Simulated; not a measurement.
According to PBEsol (plane waves, PAW), W in the bcc (W type) structure (Im-3m) relaxes to a = 3.154 Å.

Electronic character: metallic (no gap).

Measured, for comparison: a (Å) 3.160 [static lattice; 0 K; as given in Daniel Mejia-Rodriguez, S. B. Trickey, Physical review. B. (2018), arXiv:1807.09216] against 3.154. The calculation is for a static lattice.

Symmetry was held in the PBEsol relaxation. The run is not spin-polarised. Scalar-relativistic: spin–orbit coupling is off unless named, which matters more the heavier the elements.

Potentials: the later of the program's two PAW sets.
